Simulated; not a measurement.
Question: Cu (fcc (Cu type), Fm-3m) is relaxed with PBE+D3(BJ) (plane waves, PAW). What lattice parameters of the conventional cell result?

Answer: a = 3.563 Å.

Measured, for comparison: a (Å) 3.595 [static lattice; 0 K; as given in Gábor I. Csonka, John P. Perdew, Adrienn Ruzsinszky et al., Physical Review B (2009), arXiv:0903.4037] against 3.563. The calculation is for a static lattice.

Symmetry was held in the PBE+D3(BJ) relaxation. The run is not spin-polarised. The pairwise dispersion correction was not fitted to metals.

Potentials: the later of the program's two PAW sets.
